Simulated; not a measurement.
# BNH2+ (doublet): one geometry, many settings

Aim: run BNH2+ (doublet) at one geometry under a spread of methods and options, and see what each costs and gives.

Method: the settings change from run to run; program: unnamed code, Gaussian basis.

22 further runs of the same task are left out: 9 that didn't finish, 13 set aside as unsound or not needed.

### 1 What is computed

The geometry is a PBE0/def2-TZVP stationary point (not a proven minimum) of the parent state, kept for this charge and spin.

4 atoms, charge 1, spin multiplicity 2.

Atoms are counted from 1 here; the program's logs count them from 0.

Bond lengths: B1–N2 1.376 Å, B1–H3 1.215 Å, N2–H4 1.012 Å. Angles: N2–B1–H3 113.0°, B1–N2–H4 139.9°.

### 2 CASCI(1,3)/6-31G

The input, in.yaml:

```yaml
crystal:
  periodic: [false, false, false]
  atoms:
    - {symbol: B, position_ang: [0.000000, -0.124007, 0.773899]}
    - {symbol: N, position_ang: [0.000000, -0.022422, -0.597982]}
    - {symbol: H, position_ang: [0.000000, 0.956413, 1.330586]}
    - {symbol: H, position_ang: [0.000000, 0.685254, -1.321528]}
basis:
  gaussian: {orbitals: 6-31G}
total_charge: 1
magnetization: {spin_polarized: false, initial_magnetization: 1}
correlation: {active_space: {window: {electrons: 1, orbitals: 3}, fixed_orbitals: true}}
```

Run with:

```bash
dft run in.yaml --threads 1 --pin off --events-out ev --progress --plain --max-ram 2393MiB
```

The log of the run:

```text
Functional definition: HF
  name "HF"
  cite "Fock, Z. Phys. 61, 126 (1930) doi:10.1007/BF01340294"
  parent pbe
  exchange = exact_x
  correlation = 0
322 factors; integrals over basis functions are off by at most 2.7e-4 eV
mean field evaluation 1: about -2164.3145 eV, gradient 4.9e1 eV
mean field evaluation 2: about -2164.3164 eV, gradient 4.9e1 eV
mean field evaluation 4: about -2172.2112 eV, gradient 4.4e0 eV
mean field evaluation 8: about -2172.7285 eV, gradient 1.3e-1 eV
mean field evaluation 16: about -2172.3307 eV, gradient 2.3e-2 eV
mean field evaluation 32: about -2172.7263 eV, gradient 2.7e-1 eV
mean field -2172.72834623 eV, -79.8462939958 hartree, gradient 2.1e-6 eV, S^2 0.750000; 7 other end points of the search recorded, 0 dependent functions left out
reference -2172.72834623 eV, -79.8462939958 hartree; 7, 6 occupied and 15, 16 virtual orbitals, 322 factors
state -2172.72834623 eV, -79.8462939958 hartree
Total energy: -2172.72834623 eV, -79.8462939958 hartree
```

Wall time 0.15 s (1 thread of Arm Neoverse V2, shared host).

From the report: 2 determinants; active occupations 1.00, 0.00, 0.00. With so small a space the active step adds no correlation: the energy is the mean field's.

### 3 BCCD(T) on ROHF/STO-3G

in.yaml: that of step 2 with these lines changed.

```diff
@@ -8,5 +8,6 @@
 basis:
-  gaussian: {orbitals: 6-31G}
+  gaussian: {orbitals: STO-3G}
 total_charge: 1
 magnetization: {spin_polarized: false, initial_magnetization: 1}
-correlation: {active_space: {window: {electrons: 1, orbitals: 3}, fixed_orbitals: true}}
+correlation: {method: bccd_t, electrons: all}
+scf: {lower_state_search: off}
```

Launched as before.

The log of the run, shortened:

```text
Functional definition: HF
  name "HF"
  cite "Fock, Z. Phys. 61, 126 (1930) doi:10.1007/BF01340294"
  parent pbe
[...]
155 factors; integrals over basis functions are off by at most 8.2e-5 eV
[...]
mean field -2146.69044184 eV, -78.8894186584 hartree, gradient 1.0e-6 eV, S^2 0.750000; 0 other end points of the search recorded, 0 dependent functions left out
reference -2146.69044184 eV, -78.8894186584 hartree; 7, 6 occupied and 5, 6 virtual orbitals, 155 factors
second order -2.30567662 eV of doubles, -0.04079284 eV of singles
cycle   1  -2.69647106 eV  change   -3.5e-1 eV  update   1.1e-1
[...]
cycle  15  -3.10008560 eV  change    1.3e-5 eV  update   6.8e-6
perturbative correction -0.17502439 eV, -0.0064320278 hartree
Total energy: -2149.96555183 eV, -79.0097767306 hartree
Checks for a lower state left out: stability, starts, cluster_reference, orbital_swaps, neighbouring_geometries, increment
```

Run time: 0.24 s. Hardware: 1 thread of Arm Neoverse V2, shared host.

From the report: correlation -3.2751 eV; largest double amplitude 0.14.

### 4 CISD/cc-pVDZ

in.yaml: that of step 3 with these lines changed.

```diff
@@ -8,6 +8,6 @@
 basis:
-  gaussian: {orbitals: STO-3G}
+  gaussian: {orbitals: cc-pVDZ}
 total_charge: 1
 magnetization: {spin_polarized: false, initial_magnetization: 1}
-correlation: {method: bccd_t, electrons: all}
+correlation: {active_space: {ras: {orbitals: [4, 1, 31], electrons: 9, max_holes: 2, max_particles: 2}, fixed_orbitals: true}}
 scf: {lower_state_search: off}
```

The command is unchanged.

The log of the run:

```text
Functional definition: HF
  name "HF"
  cite "Fock, Z. Phys. 61, 126 (1930) doi:10.1007/BF01340294"
  parent pbe
  exchange = exact_x
  correlation = 0
these checks for a lower state are left out or cut short: stability, starts, cluster_reference, orbital_swaps, neighbouring_geometries, increment
355 factors; integrals over basis functions are off by at most 1.1e-3 eV
mean field evaluation 1: about -2165.7574 eV, gradient 4.9e1 eV
mean field evaluation 2: about -2165.7579 eV, gradient 4.9e1 eV
mean field evaluation 4: about -2173.1743 eV, gradient 4.6e0 eV
mean field evaluation 8: about -2173.6916 eV, gradient 1.6e-1 eV
mean field -2173.69164931 eV, -79.8816947311 hartree, gradient 2.1e-6 eV, S^2 0.750000; 0 other end points of the search recorded, 0 dependent functions left out
reference -2173.69164931 eV, -79.8816947311 hartree; 7, 6 occupied and 31, 32 virtual orbitals, 355 factors
state -2179.55824735 eV, -80.0972882326 hartree
Total energy: -2179.55824735 eV, -80.0972882326 hartree
Checks for a lower state left out: stability, starts, cluster_reference, orbital_swaps, neighbouring_geometries, increment
```

Wall time 0.84 s (1 thread of Arm Neoverse V2, shared host).

From the report: 21,265 determinants.

### 5 HF/def2-mTZVP

The input, in.yaml:

```yaml
crystal:
  periodic: [false, false, false]
  atoms:
    - {symbol: B, position_ang: [0.000000, -0.124007, 0.773899]}
    - {symbol: N, position_ang: [0.000000, -0.022422, -0.597982]}
    - {symbol: H, position_ang: [0.000000, 0.956413, 1.330586]}
    - {symbol: H, position_ang: [0.000000, 0.685254, -1.321528]}
basis:
  gaussian: {orbitals: def2-mTZVP}
total_charge: 1
magnetization: {spin_polarized: true, initial_magnetization: 1}
hamiltonian: {xc: hf}
output: {orbitals: {seedname: orbitals}}
```

Same command.

The log of the run:

```text
Functional definition: HF
  name "HF"
  cite "Fock, Z. Phys. 61, 126 (1930) doi:10.1007/BF01340294"
  parent pbe
  exchange = exact_x
  correlation = 0
515 factors; their error is unknown
mean field evaluation 1: about -2165.0352 eV, gradient 4.2e1 eV
mean field evaluation 2: about -2167.4102 eV, gradient 3.7e1 eV
mean field evaluation 4: about -2174.0196 eV, gradient 2.3e0 eV
mean field evaluation 8: about -2174.1888 eV, gradient 2.9e-1 eV
mean field evaluation 16: about -2174.2167 eV, gradient 1.6e-3 eV
mean field evaluation 32: about -2173.9337 eV, gradient 7.5e-1 eV
mean field evaluation 64: about -2174.0743 eV, gradient 4.7e-6 eV
mean field evaluation 96: about -2169.2216 eV, gradient 3.9e0 eV
mean field evaluation 128: about -2166.9466 eV, gradient 9.5e0 eV
mean field evaluation 160: about -2174.2164 eV, gradient 1.1e-1 eV
mean field -2174.21666326 eV, -79.9009886376 hartree, gradient 1.6e-5 eV, S^2 0.802515; 1 other end points of the search recorded, 0 dependent functions left out
reference -2174.21666326 eV, -79.9009886376 hartree; 7, 6 occupied and 37, 38 virtual orbitals, 515 factors
Total energy: -2174.21666326 eV, -79.9009886376 hartree
```

Run time: 0.45 s. Hardware: 1 thread of Arm Neoverse V2, shared host.

From the report: ⟨S²⟩ of the determinant 0.803 (pure doublet: 0.75).

### 6 CCSDT on ROHF/cc-pVDZ

in.yaml: that of step 5 with these lines changed.

```diff
@@ -8,6 +8,5 @@
 basis:
-  gaussian: {orbitals: def2-mTZVP}
+  gaussian: {orbitals: cc-pVDZ}
 total_charge: 1
-magnetization: {spin_polarized: true, initial_magnetization: 1}
-hamiltonian: {xc: hf}
-output: {orbitals: {seedname: orbitals}}
+magnetization: {spin_polarized: false, initial_magnetization: 1}
+correlation: {method: ccsdt, electrons: valence}
```

Same command.

The log of the run, shortened:

```text
Functional definition: HF
  name "HF"
  cite "Fock, Z. Phys. 61, 126 (1930) doi:10.1007/BF01340294"
  parent pbe
[...]
700 factors; integrals over basis functions are off by at most 2.1e-7 eV
[...]
mean field -2173.69166777 eV, -79.8816954092 hartree, gradient 2.1e-6 eV, S^2 0.750000; 7 other end points of the search recorded, 0 dependent functions left out
[...]
determinant -2173.69166777 eV, -79.8816954092 hartree, with singles and doubles -2179.95745912 eV, -80.1119589943 hartree
determinant -2173.42614289 eV, -79.8719375501 hartree, with singles and doubles -2179.66059912 eV, -80.1010495908 hartree
determinant -2173.69166777 eV, -79.8816954092 hartree, with singles and doubles -2179.96325105 eV, -80.1121718441 hartree
determinant -2173.42614289 eV, -79.8719375501 hartree, with singles and doubles -2179.66556764 eV, -80.1012321806 hartree
2 core orbitals not correlated: weight in the atoms' cores, before any rotation towards them, 1.000 or more for the frozen orbitals, at most 0.000 for the correlated occupied ones
reference -2173.69166777 eV, -79.8816954092 hartree; 5, 4 occupied and 31, 32 virtual orbitals, 700 factors
second order -5.40362002 eV of doubles, -0.07753516 eV of singles
cycle   1  -5.91167153 eV  change   -4.3e-1 eV  update   9.1e-2
[...]
cycle  25  -6.51544723 eV  change   -4.4e-7 eV  update   4.4e-7
Total energy: -2180.20711499 eV, -80.1211336786 hartree
```

Wall time 8 s (1 thread of Arm Neoverse V2, shared host).

From the report: correlation -6.5154 eV; T1 0.044; largest double amplitude 0.10.

### 7 CCSDT on ROHF/6-31G

in.yaml: that of step 6 with these lines changed.

```diff
@@ -8,5 +8,6 @@
 basis:
-  gaussian: {orbitals: cc-pVDZ}
+  gaussian: {orbitals: 6-31G}
 total_charge: 1
 magnetization: {spin_polarized: false, initial_magnetization: 1}
-correlation: {method: ccsdt, electrons: valence}
+correlation: {method: ccsdt, electrons: outside_noble_gas}
+output: {forces: true}
```

Launched as before.

The log of the run, shortened:

```text
Functional definition: HF
  name "HF"
  cite "Fock, Z. Phys. 61, 126 (1930) doi:10.1007/BF01340294"
  parent pbe
[...]
511 factors; integrals over basis functions are off by at most 1.3e-7 eV
[...]
mean field -2172.72837467 eV, -79.8462950410 hartree, gradient 2.1e-6 eV, S^2 0.750000; 7 other end points of the search recorded, 0 dependent functions left out
[...]
determinant -2172.72837467 eV, -79.8462950410 hartree, with singles and doubles -2177.03727665 eV, -80.0046442680 hartree
determinant -2172.32996897 eV, -79.8316539015 hartree, with singles and doubles -2176.64427596 eV, -79.9902017590 hartree
determinant -2172.72837467 eV, -79.8462950410 hartree, with singles and doubles -2177.04456411 eV, -80.0049120774 hartree
determinant -2172.32996897 eV, -79.8316539015 hartree, with singles and doubles -2176.65185255 eV, -79.9904801936 hartree
[...]
2 core orbitals not correlated: weight in the atoms' cores, before any rotation towards them, 1.000 or more for the frozen orbitals, at most 0.000 for the correlated occupied ones
reference -2172.72837467 eV, -79.8462950410 hartree; 5, 4 occupied and 15, 16 virtual orbitals, 511 factors
second order -3.58362573 eV of doubles, -0.03667884 eV of singles
cycle   1  -3.90962067 eV  change   -2.9e-1 eV  update   9.9e-2
[...]
cycle  26  -4.48792226 eV  change   -1.7e-7 eV  update   1.5e-7
[...]
Total energy: -2177.21629694 eV, -80.0112231422 hartree
Atom 0 at     0.000000    -0.124007     0.773899 Å, force    -0.000000     1.967362    -3.238576 eV/Å
Atom 1 at     0.000000    -0.022422    -0.597982 Å, force    -0.000000    -1.108416     2.881419 eV/Å
Atom 2 at     0.000000     0.956413     1.330586 Å, force     0.000000    -0.891650     1.379164 eV/Å
Atom 3 at     0.000000     0.685254    -1.321528 Å, force     0.000000     0.032704    -1.022007 eV/Å
Dipole moment:    -0.000000     0.017633     0.220647 e Å
```

It took 6.5 s on 1 thread of Arm Neoverse V2, shared host.

From the report: correlation -4.4879 eV; T1 0.046; largest double amplitude 0.11.

### 8 All runs side by side

Where basis and cores are those of an earlier UCCSDT(Q)/cc-pVDZ run (-2180.2246 eV), and the state is the same kind, the miss against it is given.

| level | correlated | functions | energy (eV) | from UCCSDT(Q) (meV) | time |
| --- | --- | --- | --- | --- | --- |
| CASCI(1,3)/6-31G |  | 22 | -2172.7283 |  | 0.15 s |
| BCCD(T) on ROHF/STO-3G | all | 12 | -2149.9656 |  | 0.24 s |
| CISD/cc-pVDZ | outside noble gas | 38 | -2179.5582 | 666.3 | 0.84 s |
| HF/def2-mTZVP |  | 44 | -2174.2167 |  | 0.45 s |
| CCSDT on ROHF/cc-pVDZ | valence | 38 | -2180.2071 | 17.5 | 8 s |
| CCSDT on ROHF/6-31G | outside noble gas | 22 | -2177.2163 |  | 6.5 s |

### 9 Outcome

| quantity | value |
| --- | --- |
| runs | 6 |
| quickest | CASCI(1,3)/6-31G, 0.15 s |
| slowest | CCSDT on ROHF/cc-pVDZ, 8 s |

What this shows: Total energies in different bases, with other cores or another treatment of relativity can't be set against each other. CCSDT on ROHF/cc-pVDZ took 54 times as long as CASCI(1,3)/6-31G; the jobs differ in more than the method. Among the correlated runs with a miss given, it spans +17 to +666 meV.
